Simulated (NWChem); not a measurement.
**CH2N2 (cyanamide): HF/3-21G**

Wanted: energy and gradient of CH2N2 (cyanamide). 

Program for the calculation: NWChem 7.3.0.

**Experimental background.**

NIST CCCBDB quotes, for the gas: dipole moment 4.32 D.

How close the calculation comes is told below.

### Step 1. Starting point

The species is CH2N2 (5 atoms), meant as a singlet with charge 0. SMILES: `N#CN`. Geometry: relaxed at PBE0-D4/def2-TZVP.

Bond lengths: N1–C2 1.154 Å, C2–N3 1.335 Å, N3–H4 1.009 Å, N3–H5 1.009 Å. Angles: N1–C2–N3 177.4°, C2–N3–H4 115.2°, C2–N3–H5 115.2°, H4–N3–H5 113.6°.

### Step 2. Energy and gradient at HF/3-21G

run.py reads:

```python
from ase import Atoms
from ase.calculators.nwchem import NWChem

mol = Atoms(['N', 'C', 'N', 'H', 'H'], positions=[
    [0.447810, -1.270520, 1.345510],
    [0.216740, -0.523780, 0.496350],
    [-0.007960, 0.313840, -0.518670],
    [-0.900000, 0.205110, -0.976640],
    [0.243420, 1.275350, -0.346570],
])

calc = NWChem(
    label='nw',
    theory='scf',
    memory='2200 mb',
    basis='3-21G',
    basispar='spherical bse',
    scf={'nopen': '0', 'rhf': None, 'thresh': '1e-08', 'maxiter': '80'},
)
mol.calc = calc

forces = mol.get_forces()
e = mol.get_potential_energy()
print(f"E = {e:.6f} eV")
print("forces (eV/A):")
for s, f in zip(mol.symbols, forces):
    print(f"{s:2s} {f[0]:10.5f} {f[1]:10.5f} {f[2]:10.5f}")
print("dipole (e A):", mol.get_dipole_moment().round(4))
```

On the command line:

```bash
$ export ASE_NWCHEM_COMMAND="nwchem PREFIX.nwi > PREFIX.nwo"
$ python run.py
```

The log of the run:

```text
E = -4002.274923 eV
forces (eV/A):
N    -0.35641    1.00021   -1.05251
C     0.64828   -1.37333    1.15669
N    -0.80913    0.66993    0.33116
H     0.37379   -0.04052   -0.15421
H     0.14347   -0.25634   -0.28112
dipole (e A): [-0.3888  0.7043 -0.4909]
```

The calculator wrote nw.nwi:

```
title "nw"

permanent_dir nw

scratch_dir nw

start nw

geometry units angstrom nocenter noautosym noautoz
  N  4.4780999999999999e-01 -1.2705200000000001e+00 1.3455100000000000e+00
  C  2.1673999999999999e-01 -5.2378000000000002e-01 4.9635000000000001e-01
  N  -7.9600000000000001e-03 3.1384000000000001e-01 -5.1866999999999996e-01
  H  -9.0000000000000002e-01 2.0510999999999999e-01 -9.7663999999999995e-01
  H  2.4342000000000000e-01 1.2753500000000000e+00 -3.4656999999999999e-01
end

memory 2200 mb

basis spherical bse noprint
   * library 3-21G
end

scf
  nopen 0
  rhf
  thresh 1e-08
  maxiter 80
end

task scf gradient
```

nw.nwo, cut to the lines that bear on the results:

```text
[...]
         Total SCF energy =   -147.080891772211
      One-electron energy =   -316.789387992755
      Two-electron energy =    110.111971603647
 Nuclear repulsion energy =     59.596524616897
[... 3 lines left out ...]
             Final eigenvalues
[... 25 lines left out ...]
                       ROHF Final Molecular Orbital Analysis
[...]
  wavefunction    =   RHF
                         RHF ENERGY GRADIENTS
    atom               coordinates                        gradient
                 x          y          z           x          y          z
   1 N       0.846238  -2.400935   2.542645    0.006931  -0.019451   0.020468
   2 C       0.409579  -0.989801   0.937965   -0.012607   0.026707  -0.022494
   3 N      -0.015042   0.593072  -0.980144    0.015735  -0.013028  -0.006440
   4 H      -1.700753   0.387602  -1.845582   -0.007269   0.000788   0.002999
   5 H       0.459997   2.410062  -0.654922   -0.002790   0.004985   0.005467
[...]
```

Wall time 2.5 s (1 thread of Intel Xeon Platinum 8259CL at 2.50GHz (Skylake/Cascade Lake), shared host); peak memory 0.099 GiB.

### Step 3. Summary of results

At HF/3-21G:

| quantity | value |
| --- | --- |
| total energy | -147.08089 Eh |
| dipole moment | 4.53 D |
| HOMO energy | -10.94 eV |
| LUMO energy | 6.00 eV |
| HOMO–LUMO gap | 16.93 eV |
| largest force on an atom | 1.909 eV/Å |

In words: The largest force is 1.91 eV/Å: the shape isn't a stationary point for this species at this level. Experiment gives 4.32 D for the dipole moment (NIST CCCBDB), so the computed value is 0.21 D (5 %) too high.
